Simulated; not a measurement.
# SiHO (doublet): one geometry, many settings at a displaced geometry (v1), part 2 of 2

Gaussian basis; the settings change from run to run.

## 5. CCSD(T) on UHF/aug-cc-pVDZ

File in.yaml:

```yaml
crystal:
  periodic: [false, false, false]
  atoms:
    - {symbol: Si, position_ang: [-0.000758, -0.096827, 0.519925]}
    - {symbol: O, position_ang: [-0.001591, 0.096289, -0.999759]}
    - {symbol: H, position_ang: [0.046373, 1.169576, 1.382205]}
basis:
  gaussian: {orbitals: aug-cc-pVDZ}
magnetization: {spin_polarized: true, initial_magnetization: 1}
correlation: {method: ccsd_t, electrons: valence}
```

Command:

```bash
> dft run in.yaml --threads 1 --pin off --events-out ev --progress --plain --max-ram 2393MiB
```

Log:

```text
Functional definition: HF
  name "HF"
  cite "Fock, Z. Phys. 61, 126 (1930) doi:10.1007/BF01340294"
  parent pbe
  exchange = exact_x
  correlation = 0
582 factors; integrals over basis functions are off by at most 7.5e-4 eV
mean field evaluation 1: about -9908.8729 eV, gradient 3.3e1 eV
mean field evaluation 2: about -9908.8737 eV, gradient 3.3e1 eV
mean field evaluation 4: about -9913.8016 eV, gradient 2.6e0 eV
mean field evaluation 8: about -9913.9033 eV, gradient 3.4e-3 eV
mean field evaluation 16: about -9913.8000 eV, gradient 2.6e0 eV
mean field evaluation 32: about -9910.6699 eV, gradient 2.1e-2 eV
mean field evaluation 64: about -9911.8032 eV, gradient 2.5e-1 eV
mean field evaluation 96: about -9911.8043 eV, gradient 5.7e-2 eV
mean field evaluation 128: about -9911.1443 eV, gradient 1.7e0 eV
mean field evaluation 160: about -9910.8298 eV, gradient 1.7e-3 eV
mean field evaluation 192: about -9908.0241 eV, gradient 6.2e0 eV
mean field evaluation 224: about -9912.0324 eV, gradient 3.1e-1 eV
mean field evaluation 256: about -9910.8016 eV, gradient 9.5e-1 eV
mean field evaluation 288: about -9910.6419 eV, gradient 7.1e-3 eV
mean field evaluation 320: about -9907.6407 eV, gradient 4.7e-2 eV
mean field evaluation 352: about -9907.4718 eV, gradient 1.7e-2 eV
mean field evaluation 384: about -9913.8769 eV, gradient 6.7e-1 eV
mean field evaluation 416: about -9907.9234 eV, gradient 8.1e0 eV
mean field evaluation 448: about -9910.8298 eV, gradient 8.8e-4 eV
mean field evaluation 480: about -9910.8275 eV, gradient 1.6e-1 eV
mean field evaluation 512: about -9911.8045 eV, gradient 1.3e-2 eV
mean field evaluation 544: about -9913.7463 eV, gradient 7.4e-1 eV
mean field evaluation 576: about -9910.8297 eV, gradient 3.2e-2 eV
mean field evaluation 608: about -9911.3085 eV, gradient 3.7e-4 eV
mean field -9913.90327101 eV, -364.3292253246 hartree, gradient 2.6e-6 eV, S^2 0.776709; 14 other end points of the search recorded, 0 dependent functions left out
determinant -9913.90327101 eV, -364.3292253246 hartree, with singles and doubles -9922.05571634 eV, -364.6288221647 hartree
determinant -9912.04144472 eV, -364.2608044704 hartree, with singles and doubles -9919.19756653 eV, -364.5237870963 hartree
determinant -9911.80447904 eV, -364.2520961424 hartree, with singles and doubles -9918.91556755 eV, -364.5134238252 hartree
determinant -9911.30853394 eV, -364.2338704962 hartree, with singles and doubles -9919.04768897 eV, -364.5182791976 hartree
determinant -9910.82980944 eV, -364.2162776950 hartree, with singles and doubles -9919.32452556 eV, -364.5284527548 hartree
determinant -9910.66994751 eV, -364.2104028777 hartree, with singles and doubles -9917.42986822 eV, -364.4588253815 hartree
determinant -9910.64194263 eV, -364.2093737172 hartree, with singles and doubles -9917.50827099 eV, -364.4617066305 hartree
6 core orbitals not correlated: weight in the atoms' cores, before any rotation towards them, 1.000 or more for the frozen orbitals, at most 0.000 for the correlated occupied ones
reference -9913.90327101 eV, -364.3292253246 hartree; 6, 5 occupied and 47, 48 virtual orbitals, 582 factors
second order -7.89988437 eV of doubles, -0.00000000 eV of singles
cycle   1  -8.13273120 eV  change   -1.8e-1 eV  update   2.1e-2
cycle   2  -8.14864996 eV  change   -1.6e-2 eV  update   5.8e-3
cycle   3  -8.14778859 eV  change    8.6e-4 eV  update   3.6e-3
cycle   4  -8.14974962 eV  change   -2.0e-3 eV  update   1.6e-3
cycle   5  -8.14994456 eV  change   -1.9e-4 eV  update   1.0e-3
cycle   6  -8.15044546 eV  change   -5.0e-4 eV  update   6.0e-4
cycle   7  -8.15038073 eV  change    6.5e-5 eV  update   3.0e-4
cycle   8  -8.15044125 eV  change   -6.1e-5 eV  update   1.1e-4
cycle   9  -8.15040433 eV  change    3.7e-5 eV  update   4.9e-5
cycle  10  -8.15039686 eV  change    7.5e-6 eV  update   2.3e-5
cycle  11  -8.15038831 eV  change    8.5e-6 eV  update   1.1e-5
perturbative correction -0.35843288 eV, -0.0131721655 hartree
Total energy: -9922.41209221 eV, -364.6419187362 hartree
```

It took 5.5 s on 1 thread of Intel Xeon 6975P-C, shared host.

From the report: ⟨S²⟩ of the determinant 0.777 (pure doublet: 0.75); correlation -8.5088 eV; T1 0.032; largest double amplitude 0.04.

## 6. CCSDT(Q) on UHF/cc-pVDZ

in.yaml: that of step 5 with these lines changed.

```diff
@@ -7,4 +7,6 @@
 basis:
-  gaussian: {orbitals: aug-cc-pVDZ}
+  gaussian: {orbitals: cc-pVDZ}
 magnetization: {spin_polarized: true, initial_magnetization: 1}
-correlation: {method: ccsd_t, electrons: valence}
+correlation: {method: ccsdt_q, electrons: outside_noble_gas}
+scf: {lower_state_search: full}
+output: {forces: true}
```

Launched as before.

Log:

```text
Functional definition: HF
  name "HF"
  cite "Fock, Z. Phys. 61, 126 (1930) doi:10.1007/BF01340294"
  parent pbe
  exchange = exact_x
  correlation = 0
655 factors; integrals over basis functions are off by at most 1.5e-7 eV
mean field evaluation 1: about -9908.9123 eV, gradient 3.1e1 eV
mean field evaluation 2: about -9908.9169 eV, gradient 3.1e1 eV
mean field evaluation 4: about -9913.4459 eV, gradient 2.3e0 eV
mean field evaluation 8: about -9913.5319 eV, gradient 1.5e-2 eV
mean field evaluation 16: about -9913.4394 eV, gradient 2.3e0 eV
mean field evaluation 32: about -9912.5348 eV, gradient 2.1e0 eV
mean field evaluation 64: about -9913.4536 eV, gradient 5.1e-1 eV
mean field evaluation 96: about -9911.4730 eV, gradient 9.1e-4 eV
mean field evaluation 128: about -9909.3505 eV, gradient 1.3e1 eV
mean field evaluation 160: about -9911.6580 eV, gradient 1.7e-4 eV
mean field evaluation 192: about -9910.3458 eV, gradient 7.9e-1 eV
mean field evaluation 224: about -9910.2859 eV, gradient 2.4e-1 eV
mean field evaluation 256: about -9909.5230 eV, gradient 7.6e0 eV
mean field evaluation 288: about -9910.2122 eV, gradient 8.7e-1 eV
mean field evaluation 320: about -9908.9127 eV, gradient 1.2e1 eV
mean field evaluation 352: about -9910.8432 eV, gradient 7.9e-1 eV
mean field evaluation 384: about -9906.5947 eV, gradient 2.5e-3 eV
mean field evaluation 416: about -9913.5320 eV, gradient 1.2e-3 eV
mean field evaluation 448: about -9911.6579 eV, gradient 2.5e-2 eV
mean field evaluation 480: about -9910.2181 eV, gradient 9.0e-3 eV
mean field -9913.53195693 eV, -364.3155797838 hartree, gradient 2.5e-6 eV, S^2 0.778870; 15 other end points of the search recorded, 0 dependent functions left out
determinant -9913.53195693 eV, -364.3155797838 hartree, with singles and doubles -9921.27091130 eV, -364.5999811112 hartree
determinant -9911.65796526 eV, -364.2467118602 hartree, with singles and doubles -9918.36876413 eV, -364.4933291700 hartree
determinant -9911.47298711 eV, -364.2399140386 hartree, with singles and doubles -9918.18982705 eV, -364.4867533535 hartree
determinant -9910.89734413 eV, -364.2187595493 hartree, with singles and doubles -9918.18917946 eV, -364.4867295552 hartree
determinant -9910.33432558 eV, -364.1980689991 hartree, with singles and doubles -9918.43800824 eV, -364.4958738441 hartree
determinant -9910.28768317 eV, -364.1963549221 hartree, with singles and doubles -9916.67684436 eV, -364.4311522653 hartree
determinant -9910.21814043 eV, -364.1937992737 hartree, with singles and doubles -9916.74512403 eV, -364.4336614970 hartree
6 core orbitals not correlated: weight in the atoms' cores, before any rotation towards them, 1.000 or more for the frozen orbitals, at most 0.000 for the correlated occupied ones
reference -9913.53195693 eV, -364.3155797838 hartree; 6, 5 occupied and 25, 26 virtual orbitals, 655 factors
second order -7.43832162 eV of doubles, -0.00000000 eV of singles
cycle   1  -7.24748451 eV  change    1.9e-1 eV  update   1.4e-1
cycle   2  -7.70140149 eV  change   -4.5e-1 eV  update   9.8e-2
cycle   3  -8.05330637 eV  change   -3.5e-1 eV  update   4.0e-2
cycle   4  -8.08459132 eV  change   -3.1e-2 eV  update   1.6e-2
cycle   5  -8.07030785 eV  change    1.4e-2 eV  update   8.3e-3
cycle   6  -8.07433360 eV  change   -4.0e-3 eV  update   4.7e-3
cycle   7  -8.07766229 eV  change   -3.3e-3 eV  update   2.1e-3
cycle   8  -8.07799569 eV  change   -3.3e-4 eV  update   1.3e-3
cycle   9  -8.07767810 eV  change    3.2e-4 eV  update   7.7e-4
cycle  10  -8.07781908 eV  change   -1.4e-4 eV  update   3.8e-4
cycle  11  -8.07752248 eV  change    3.0e-4 eV  update   2.4e-4
cycle  12  -8.07759496 eV  change   -7.2e-5 eV  update   1.3e-4
cycle  13  -8.07765141 eV  change   -5.6e-5 eV  update   7.0e-5
cycle  14  -8.07773284 eV  change   -8.1e-5 eV  update   4.0e-5
cycle  15  -8.07774190 eV  change   -9.1e-6 eV  update   2.2e-5
cycle  16  -8.07773553 eV  change    6.4e-6 eV  update   1.1e-5
cycle  17  -8.07772461 eV  change    1.1e-5 eV  update   7.2e-6
cycle  18  -8.07771987 eV  change    4.7e-6 eV  update   3.7e-6
cycle  19  -8.07771833 eV  change    1.5e-6 eV  update   1.8e-6
cycle  20  -8.07771843 eV  change   -1.1e-7 eV  update   1.1e-6
cycle  21  -8.07772000 eV  change   -1.6e-6 eV  update   6.6e-7
cycle  22  -8.07772040 eV  change   -4.0e-7 eV  update   4.3e-7
perturbative correction -0.04619699 eV, -0.0016977082 hartree
the calculation of the forces begins
Total energy: -9921.65587432 eV, -364.6141282415 hartree
Atom 0 at    -0.000758    -0.096827     0.519925 Å, force     0.002379    -0.240375     2.167960 eV/Å
Atom 1 at    -0.001591     0.096289    -0.999759 Å, force    -0.004480     0.198779    -2.310005 eV/Å
Atom 2 at     0.046373     1.169576     1.382205 Å, force     0.002100     0.041596     0.142045 eV/Å
Dipole moment:     0.001308    -0.042703     0.567315 e Å
```

Run time: 72 s. Hardware: 1 thread of Intel Xeon 6975P-C, shared host; peak memory 1.3 GiB.

From the report: ⟨S²⟩ of the determinant 0.779 (pure doublet: 0.75); correlation -8.1239 eV; T1 0.034; largest double amplitude 0.10.

## 7. All runs side by side

Where basis and cores are those of an earlier RCCSDT(Q)/cc-pVDZ run (-9921.6399 eV), and the state is the same kind, the miss against it is given. † marks a result that the program doubts.

| level | correlated | functions | energy (eV) | from RCCSDT(Q) (meV) | time |
| --- | --- | --- | --- | --- | --- |
| CCSDT(Q)/B on UHF/cc-pVDZ (beside a point charge) | valence | 37 | -9921.9354 |  | 11 s |
| CCSD(T) on ROHF/cc-pVDZ (beside a point charge) | all | 37 | -9921.8831 |  | 11 s |
| BCCD on UHF/6-31G † | valence | 24 | -9915.9857 |  | 0.51 s |
| CCSD(T) on UHF/aug-cc-pVDZ | valence | 59 | -9922.4121 |  | 5.5 s |
| CCSDT(Q) on UHF/cc-pVDZ | outside noble gas | 37 | -9921.6559 | -16.0 | 72 s |

## 8. Summary of results

What follows sums up all 2 parts.

```
quantity                          value
    runs                              5
quickest    BCCD on UHF/6-31G †, 0.51 s
 slowest  CCSDT(Q) on UHF/cc-pVDZ, 72 s
```

Total energies in different bases, with other cores or another treatment of relativity can't be set against each other. CCSDT(Q) on UHF/cc-pVDZ took 141 times as long as BCCD on UHF/6-31G †; the jobs differ in more than the method.
